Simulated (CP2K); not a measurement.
# CH3Cl (SMILES CCl) at PBE/def2-TZVPP, part 2 of 2

CP2K 2026.2. Earlier steps stand in the parts before.

**3. The distorted shape**

File job.inp:

```
&GLOBAL
   PROJECT job
   RUN_TYPE ENERGY
   PRINT_LEVEL MEDIUM
&END GLOBAL
&FORCE_EVAL
   METHOD QUICKSTEP
   &DFT
      BASIS_SET_FILE_NAME ./def2_tzvpp.basis
      POTENTIAL_FILE_NAME POTENTIAL
      &QS
         METHOD GAPW
         EPS_DEFAULT 1.0E-10
      &END QS
      &MGRID
         CUTOFF 280
         REL_CUTOFF 50
         NGRIDS 4
      &END MGRID
      &POISSON
         PERIODIC NONE
         POISSON_SOLVER MULTIPOLE
      &END POISSON
      &SCF
         SCF_GUESS ATOMIC
         EPS_SCF 1.0E-07
         MAX_SCF 80
         ADDED_MOS 10
         &DIAGONALIZATION
            ALGORITHM STANDARD
         &END DIAGONALIZATION
         &MIXING
            METHOD BROYDEN_MIXING
            ALPHA 0.2
            NBUFFER 8
         &END MIXING
      &END SCF
      &XC
         &XC_FUNCTIONAL
            &GGA_X_PBE
            &END GGA_X_PBE
            &GGA_C_PBE
            &END GGA_C_PBE
         &END XC_FUNCTIONAL
      &END XC
      &PRINT
         &MOMENTS
            PERIODIC F
            REFERENCE COM
            MAX_MOMENT 1
         &END MOMENTS
         &MO ON
            ENERGIES T
            OCCUPATION_NUMBERS T
            NDIGITS 6
            &EACH
               QS_SCF 0
            &END EACH
            ADD_LAST NUMERIC
         &END MO
         &LOWDIN ON
         &END LOWDIN
         &HIRSHFELD OFF
         &END HIRSHFELD
         &MO_MOLDEN ON
            NDIGITS 8
         &END MO_MOLDEN
      &END PRINT
   &END DFT
   &SUBSYS
      &CELL
         ABC 9.3 9.1 9
         PERIODIC NONE
      &END CELL
      &COORD
         C     -0.038947     0.372715    -0.345416
         Cl     1.551353     0.071915    -1.069216
         H     -0.284800    -0.715400     0.844700
         H     -0.798047     0.265615    -1.116816
         H     -0.051847     1.382415     0.058384
      &END COORD
      &TOPOLOGY
         &CENTER_COORDINATES
         &END CENTER_COORDINATES
      &END TOPOLOGY
      &KIND C
         BASIS_SET def2-TZVPP
         POTENTIAL ALL
         LEBEDEV_GRID 194
         RADIAL_GRID 100
      &END KIND
      &KIND Cl
         BASIS_SET def2-TZVPP
         POTENTIAL ALL
         LEBEDEV_GRID 194
         RADIAL_GRID 100
      &END KIND
      &KIND H
         BASIS_SET def2-TZVPP
         POTENTIAL ALL
         LEBEDEV_GRID 194
         RADIAL_GRID 100
      &END KIND
   &END SUBSYS
&END FORCE_EVAL
```

Started as:

```
$ OMP_NUM_THREADS=1 cp2k.psmp -i job.inp > job.out 2>&1
```

What it wrote:

```text
CP2K| version string:                                       CP2K version 2026.2
 CP2K| Input file name                                                   job.inp

 GLOBAL| Basis set file name                                  ./def2_tzvpp.basis
 GLOBAL| Potential file name                                           POTENTIAL
 GLOBAL| Coordinate file name                                      __STD_INPUT__
 GLOBAL| Method name                                                        CP2K
 GLOBAL| Project name                                                        job
 GLOBAL| Run type                                                         ENERGY
 GLOBAL| FFT library                                                       FFTW3
 GLOBAL| Diagonalization library                                       ScaLAPACK
 GLOBAL| Global print level                                               MEDIUM
 GLOBAL| Total number of message passing processes                             1
 GLOBAL| Number of threads for this process                                    1
 GLOBAL| CPU model name                                                  UNKNOWN

 CELL| Volume [angstrom^3]:                                           761.670000
 CELL| Vector a [angstrom]:       9.300     0.000     0.000   |a| =     9.300000
 CELL| Vector b [angstrom]:       0.000     9.100     0.000   |b| =     9.100000
 CELL| Vector c [angstrom]:       0.000     0.000     9.000   |c| =     9.000000
 CELL| Angle (b,c), alpha [degree]:                                    90.000000
 CELL| Angle (a,c), beta  [degree]:                                    90.000000
 CELL| Angle (a,b), gamma [degree]:                                    90.000000
 CELL| Numerically orthorhombic:                                             YES
 CELL| Periodicity                                                          NONE

 GENERATE|  Preliminary Number of Bonds generated:                             0
 GENERATE|  Achieved consistency in connectivity generation.

 PW_GRID| Information for grid number                                          1
 PW_GRID| Cutoff [a.u.]                                                     36.8
 PW_GRID| spherical cutoff:                                                   NO
 PW_GRID|   Bounds   1              0      49                Points:          50
 PW_GRID|   Bounds   2              0      49                Points:          50
 PW_GRID|   Bounds   3              0      49                Points:          50
 PW_GRID| Volume element (a.u.^3)  0.4112E-01     Volume (a.u.^3)      5140.0040
 PW_GRID| Grid span                                                    HALFSPACE

 DFT| Spin restricted Kohn-Sham (RKS) calculation                            RKS
 DFT| Multiplicity                                                             1
 DFT| Number of spin states                                                    1
 DFT| Charge                                                                   0
 DFT| Self-interaction correction (SIC)                                       NO
 DFT| Cutoffs: density                                              1.000000E-10
 DFT|          gradient                                             1.000000E-10
 DFT|          tau                                                  1.000000E-10
 DFT|          cutoff_smoothing_range                               0.000000E+00
 DFT| XC density smoothing                                                  NONE
 DFT| XC derivatives                                                          PW

 FUNCTIONAL| GGA_X_PBE:
 FUNCTIONAL| {scale=1.000, spin-unpolarized}
 FUNCTIONAL| GGA_C_PBE:
 FUNCTIONAL| {scale=1.000, spin-unpolarized}

 QS| Method:                                                                GAPW
 QS| Density plane wave grid type                        NON-SPHERICAL FULLSPACE
 QS| Number of grid levels:                                                    4
 QS| Density cutoff [a.u.]:                                                140.0
 QS| Multi grid cutoff [a.u.]: 1) grid level                               140.0
 QS|                           2) grid level                                46.7
 QS|                           3) grid level                                15.6
 QS|                           4) grid level                                 5.2
 QS| Grid level progression factor:                                          3.0
 QS| Relative density cutoff [a.u.]:                                        25.0
 QS| Interaction thresholds: eps_pgf_orb:                                1.0E-05
 QS|                         eps_filter_matrix:                          0.0E+00
 QS|                         eps_core_charge:                            1.0E-12
 QS|                         eps_rho_gspace:                             1.0E-10
 QS|                         eps_rho_rspace:                             1.0E-10
 QS|                         eps_gvg_rspace:                             1.0E-05
 QS|                         eps_ppl:                                    1.0E-02
 QS|                         eps_ppnl:                                   1.0E-07
 QS| GAPW|      One center basis from orbital basis primitives
 QS| GAPW|                   eps_fit:                                    1.0E-04
 QS| GAPW|                   eps_iso:                                    1.0E-12
 QS| GAPW|                   eps_svd:                                    1.0E-08
 QS| GAPW|                   eps_cpc:                                    1.0E-10
 QS| GAPW|   atom-r-grid: quadrature:                                     GC_LOG
 QS| GAPW|      atom-s-grid:  max l :                                          6
[... 180 lines left out ...]
  Step     Update method      Time    Convergence         Total energy    Change
[... 1 line left out ...]
  Decoupling Energy:                                               0.0000367212
[... 1 line left out ...]
  Decoupling Energy:                                              -0.0007627423
[... 1 line left out ...]
  Decoupling Energy:                                              -0.0004194153
[... 1 line left out ...]
  Decoupling Energy:                                              -0.0000969403
[... 1 line left out ...]
  Decoupling Energy:                                              -0.0000132394
[... 1 line left out ...]
  Decoupling Energy:                                               0.0000112749
[... 1 line left out ...]
  Decoupling Energy:                                               0.0000222055
[... 1 line left out ...]
  Decoupling Energy:                                               0.0000250609
[... 1 line left out ...]
  Decoupling Energy:                                               0.0000402817
[... 1 line left out ...]
  Decoupling Energy:                                               0.0000381440
[... 1 line left out ...]
  Decoupling Energy:                                               0.0000378351
[... 1 line left out ...]
  Decoupling Energy:                                               0.0000355494
[... 1 line left out ...]
  Decoupling Energy:                                               0.0000366460
[... 1 line left out ...]
  Decoupling Energy:                                               0.0000349946
[... 1 line left out ...]
  Decoupling Energy:                                               0.0000358028
[... 1 line left out ...]
  Decoupling Energy:                                               0.0000352859
[... 1 line left out ...]
  Decoupling Energy:                                               0.0000359501
[... 1 line left out ...]
  Decoupling Energy:                                               0.0000359464
[... 1 line left out ...]
  Decoupling Energy:                                               0.0000361583
[... 1 line left out ...]
  Decoupling Energy:                                               0.0000361181
[... 1 line left out ...]
  Decoupling Energy:                                               0.0000361693
[... 1 line left out ...]
  Decoupling Energy:                                               0.0000361430
[... 1 line left out ...]
  Decoupling Energy:                                               0.0000361515
[... 1 line left out ...]
  Decoupling Energy:                                               0.0000361304
[... 1 line left out ...]
  Decoupling Energy:                                               0.0000361377
[... 1 line left out ...]
  Decoupling Energy:                                               0.0000361335
[... 1 line left out ...]
  Decoupling Energy:                                               0.0000361386
[... 1 line left out ...]
  Decoupling Energy:                                               0.0000361364
[... 1 line left out ...]
  Decoupling Energy:                                               0.0000361380
[... 1 line left out ...]
  Decoupling Energy:                                               0.0000361368
[... 1 line left out ...]
  Decoupling Energy:                                               0.0000361372
[... 2 lines left out ...]
  *** SCF run converged in    31 steps ***

  Electronic density on regular grids:        -16.3753490063        9.6246509937
  Core density on regular grids:               26.0000000000        0.0000000000
  Hard and soft densities (Lebedev):          -36.1720820619      -26.5474310758
  Total Rho_soft + Rho1_hard - Rho1_soft      -25.9999999924
  Total charge density (r-space):               0.0000000076
  Total Rho_soft + Rho0_soft (g-space):        -0.0000000469

  Overlap energy of the core charge distribution:               0.00000188527098
  Self energy of the core charge distribution:               -232.18659489236862
  Core Hamiltonian energy:                                   -271.71012095265593
  Hartree energy:                                              63.00209341214582
  Exchange-correlation energy:                                 -7.85106516159322

  GAPW| Exc from hard and soft atomic rho1:                   -26.55361916775440
  GAPW| local Eh = 1 center integrals:                        -24.52183024658361

  Total energy:                                              -499.82113512353897

 MO| EIGENVALUES AND OCCUPATION NUMBERS
 MO|
 MO|  Index      Eigenvalue [a.u.]        Eigenvalue [eV]             Occupation
 MO|      1            -100.657942           -2739.041894               2.000000
 MO|      2              -9.972367            -271.361894               2.000000
 MO|      3              -9.171556            -249.570742               2.000000
[... 19 lines of this table left out ...]
 MO|     23               0.306466               8.339373               0.000000
 MO| Sum:                                                              26.000000
 MO| E(Fermi):           -0.252083 a.u.         -6.859519 eV
 MO| Band gap:            0.187955 a.u.          5.114519 eV

 !-----------------------------------------------------------------------------!
                     Mulliken Population Analysis

 #  Atom  Element  Kind  Atomic population                           Net charge
       1     C        1          6.229458                             -0.229458
       2     Cl       2         17.117306                             -0.117306
       3     H        3          0.952849                              0.047151
       4     H        3          0.850212                              0.149788
       5     H        3          0.850175                              0.149825
 # Total charge                             26.000000                  0.000000

 !-----------------------------------------------------------------------------!

 LOWDIN POPULATION ANALYSIS

 #  Atom  Element  Kind  Atomic population                           Net charge
       1     C        1          6.306919                             -0.306919
       2     Cl       2         16.713503                              0.286497
       3     H        3          0.923880                              0.076120
       4     H        3          1.027887                             -0.027887
       5     H        3          1.027811                             -0.027811
 # Total charge                             26.000000                 -0.000000

 ELECTRIC/MAGNETIC MOMENTS
  Reference Point [Bohr]             10.07376907      8.26618771      7.17869344
  Charges
    Electronic=    -26.00000000    Core=    26.00000000    Total=    -0.00000000
  Dipoles are based on the traditional operator.
  Dipole moment [Debye]
    X= -0.1319300E+01 Y=  0.5433065E+00 Z=  0.3253800E+00  Total=      1.4634228

 ENERGY| Total FORCE_EVAL ( QS ) energy [hartree]           -499.821135123538966

 MEMORY| Estimated peak process memory [MiB]                                 777

 -------------------------------------------------------------------------------
 ----                             MULTIGRID INFO                            ----
 -------------------------------------------------------------------------------
 count for grid        1:          10811          cutoff [a.u.]          140.00
 count for grid        2:           1931          cutoff [a.u.]           46.67
 count for grid        3:            607          cutoff [a.u.]           15.56
 count for grid        4:             72          cutoff [a.u.]            5.19
 total gridlevel count  :          13421

 -------------------------------------------------------------------------------
 -                                                                             -
 -                                T I M I N G                                  -
 -                                                                             -
 -------------------------------------------------------------------------------
 SUBROUTINE                       CALLS  ASD         SELF TIME        TOTAL TIME
                                MAXIMUM       AVERAGE  MAXIMUM  AVERAGE  MAXIMUM
 CP2K                                 1  1.0    0.013    0.013   30.464   30.464
 qs_energies                          1  2.0    0.000    0.000   30.164   30.164
 scf_env_do_scf                       1  3.0    0.000    0.000   29.909   29.909
 scf_env_do_scf_inner_loop           31  4.0    0.003    0.003   29.909   29.909
 qs_ks_update_qs_env                 31  5.0    0.000    0.000   24.482   24.482
 rebuild_ks_matrix                   31  6.0    0.000    0.000   24.480   24.480
 qs_ks_build_kohn_sham_matrix        31  7.0    0.005    0.005   24.480   24.480
 qs_vxc_create                       31  8.0    0.001    0.001   11.531   11.531
 xc_vxc_pw_create                    31  9.0    0.132    0.132   11.530   11.530
 fft_wrap_pw1pw2                    593 10.1    0.009    0.009    9.972    9.972
 fft_wrap_pw1pw2_140                404 11.4    0.076    0.076    9.688    9.688
 xc_rho_set_and_dset_create          31 10.0    0.097    0.097    7.656    7.656
 calculate_vxc_atom                  31  8.0    0.999    0.999    7.321    7.321
 xc_functional_eval                 682 10.1    0.003    0.003    6.889    6.889
 libxc_lda_eval                     682 11.1    6.881    6.881    6.886    6.886
 -------------------------------------------------------------------------------

 -------------------------------------------------------------------------------
```

It took 31 s on 1 thread of Arm Neoverse V1, shared host; peak memory 0.76 GiB.

**4. Results**

What follows sums up all 2 parts.

At PBE/def2-TZVPP:

| quantity | value |
| --- | --- |
| first shape: total energy | -499.89094 Eh |
| first shape: dipole moment | 1.84 D |
| first shape: HOMO energy | -6.97 eV |
| first shape: LUMO energy | -0.22 eV |
| first shape: HOMO–LUMO gap | 6.76 eV |
| distorted shape: total energy | -499.82114 Eh |
| distorted shape: dipole moment | 1.46 D |
| distorted shape: HOMO energy | -6.86 eV |
| distorted shape: LUMO energy | -1.75 eV |
| distorted shape: HOMO–LUMO gap | 5.11 eV |
| energy change with the C1–H3 bond stretched from 1.087 to 1.631 Å | 1.900 eV |

With the C1–H3 bond stretched from 1.087 to 1.631 Å the energy rises by 1.90 eV (44 kcal/mol). The first shape isn't relaxed at this level, so the change isn't measured from a minimum. Experiment gives 1.87 D for the dipole moment (NIST CCCBDB), so the computed value is 0.03 D (1.5 %) too low.
